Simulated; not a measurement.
With plane-wave PAW LDA, Co in the hcp (Mg type) structure (P6_3/mmc) relaxes to a = 2.428 Å, c = 3.918 Å. Co has 12 nearest neighbours from 2.41 Å (anticuboctahedral).

Electronic character: metallic (no gap). The magnetic state found is ferromagnetic. The net moment is 1.51 μB per atom.

Measured, for comparison: V (Å³/atom) 10.96 [static lattice; 0 K; as given in K. Lejaeghere, V. Van Speybroeck, G. Van Oost et al., Critical reviews in solid state and materials sciences (2013), arXiv:1204.2733] against 10.00. The calculation is for a static lattice.

The LDA relaxation kept the symmetry of its start. The final state is ferromagnetic, chosen from 5 collinear starts compared on coarse meshes (ties went to the first, and starts can fall back to one state), not a proven ground state. Textbook magnetic order: ferromagnetic. Axis ratios of metals converge slowly with the k-mesh, so a and c are less sure than the volume.

Potentials: the earlier of the program's two PAW sets. The files were generated under PBE; for other functionals the program regenerates the frozen cores, and for LDA and PBEsol the local potential too.
